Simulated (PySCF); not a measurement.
# SiS (SMILES [Si-]#[S+]): M06-L/cc-pVTZ

Aim: the vertical ionisation energy of SiS at M06-L/cc-pVTZ, from 2 runs. Input form: a Python script.

The results are computed with PySCF 2.14.0.

6 further runs of the same task are left out: 6 set aside as unsound or not needed.

**The experiment to reproduce.**

From NIST CCCBDB, for the gas: dipole moment 1.73 D.

How close the calculation comes is told below.

## Step 1: The structure to begin with

The species is SiS (2 atoms), meant as a singlet with charge 0. As SMILES, `[Si-]#[S+]`. Geometry: the measured bond length.

Bond lengths: Si1–S2 1.929 Å.

## Step 2: The energy at M06-L/cc-pVTZ

calc.py reads:

```python
from pyscf import gto, dft

system = gto.M(
    atom='Si 0.000000 0.000000 0.000000; S 0.000000 0.000000 1.929321',
    max_memory=1860,
    spin=0,
    basis='cc-pvtz',
    verbose=3,
    charge=0,
)

calc0 = dft.RKS(system, xc='m06-l')
calc0.conv_tol = 1e-10
calc0.grids.level = 5
calc0.kernel()
if not calc0.converged:
    calc0 = calc0.newton().run(calc0.mo_coeff, calc0.mo_occ)

etot = calc0.e_tot
print('E = %.10f Eh' % etot)
```

The run is started by

```bash
OMP_NUM_THREADS=1 python calc.py
```

The log of the run:

```text
converged SCF energy = -687.710377135878
E = -687.7103771359 Eh
```

Run time: 6.9 s. Hardware: 1 thread of Arm Neoverse V2, shared host; peak memory 0.35 GiB.

## Step 3: The doublet cation at the same level

job.py reads:

```python
from pyscf import gto, dft

molecule = gto.Mole()
molecule.atom = '''
Si       0.000000       0.000000       0.000000
S        0.000000       0.000000       1.929321
'''
molecule.basis = 'cc-pvtz'
molecule.max_memory = 1860
molecule.charge = 1
molecule.spin = 1
molecule.verbose = 3
molecule.build()

ks = dft.UKS(molecule)
ks.xc = 'm06-l'
ks.conv_tol = 1e-10
ks.grids.level = 5
ks.kernel()
if not ks.converged:
    ks = ks.newton().run(ks.mo_coeff, ks.mo_occ)

e_tot = ks.e_tot
print('Final energy', e_tot)
```

The run is started by

```bash
OMP_NUM_THREADS=1 python job.py
```

The log of the run:

```text
WARN: HOMO -0.275141610745744 >= LUMO -0.275141610745743

converged SCF energy = -687.333794091998  <S^2> = 0.75565665  2S+1 = 2.0056487
Final energy -687.3337940919979
```

Wall time 16 s (1 thread of Arm Neoverse V2, shared host); peak memory 0.36 GiB.

## Step 4: Results

At M06-L/cc-pVTZ:

```
                                          quantity          value
                         singlet SiS: total energy  -687.71038 Eh
                        singlet SiS: dipole moment         1.68 D
                          singlet SiS: HOMO energy       -7.00 eV
                          singlet SiS: LUMO energy       -2.85 eV
                        singlet SiS: HOMO–LUMO gap        4.15 eV
                      doublet cation: total energy  -687.33379 Eh
doublet cation: HOMO energy (highest over α and β)      -14.17 eV
 doublet cation: LUMO energy (lowest over α and β)      -13.52 eV
                              doublet cation: ⟨S²⟩          0.756
vertical ionisation energy (to the doublet cation)      10.247 eV
```

In words: The vertical ionisation energy comes to 10.25 eV (236 kcal/mol). The negative HOMO energy of the first species, 7.00 eV, lies 3.25 eV below that difference. At M06-L/cc-pVTZ: The measured dipole moment is 1.73 D (NIST CCCBDB); the computed value is 0.05 D (3 %) too low.
